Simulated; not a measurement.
System: rock-salt CaTe. Method: RPBE (PAW).

Run with plane-wave cutoff 520 eV, 10×10×10 k mesh, Fermi–Dirac smearing 0.01 eV, scalar-relativistic PAW data made under PBE.

A third-order Birch–Murnaghan fit to the energies gives V0 = 34.081 Å³/atom, B0 = 33.6 GPa, B′ = 4.1.

```json
[
 {"V (Å³/atom)": "32.046", "P (GPa)": "?"},
 {"V (Å³/atom)": "32.728", "P (GPa)": "?"},
 {"V (Å³/atom)": "33.410", "P (GPa)": "0.695"},
 {"V (Å³/atom)": "34.092", "P (GPa)": "-0.011"},
 {"V (Å³/atom)": "34.774", "P (GPa)": "-0.649"},
 {"V (Å³/atom)": "35.456", "P (GPa)": "-1.227"},
 {"V (Å³/atom)": "36.137", "P (GPa)": "?"}
]
```

Problem. Estimate the withheld pressures from this fit; the answers are the runs' own values.

Solution. 
- 32.046, P (GPa): 2.343
- 32.728, P (GPa): 1.477
- 36.137, P (GPa): -1.748

The formula P = (3/2) B0 (x^(7/3) − x^(5/3)) [1 + (3/4)(B′ − 4)(x^(2/3) − 1)] with x = V0/V meets the computed pressures within 0.01 GPa when these rounded values are put in.

Measured, for comparison: bulk modulus 41.8 GPa (temperature not stated, no zero-point or thermal correction; as tabulated in Roshan et al. (2021), arXiv:2110.13857); equilibrium volume per atom 31.98 Å³/atom (room temperature, no zero-point or thermal correction; as tabulated in Lucero et al. (2012), arXiv:1111.4515). Computed (rounded) less measured: bulk modulus -20 %, equilibrium volume per atom +6.6 %.

Spin–orbit coupling is not included.

Computed values are for the static lattice.
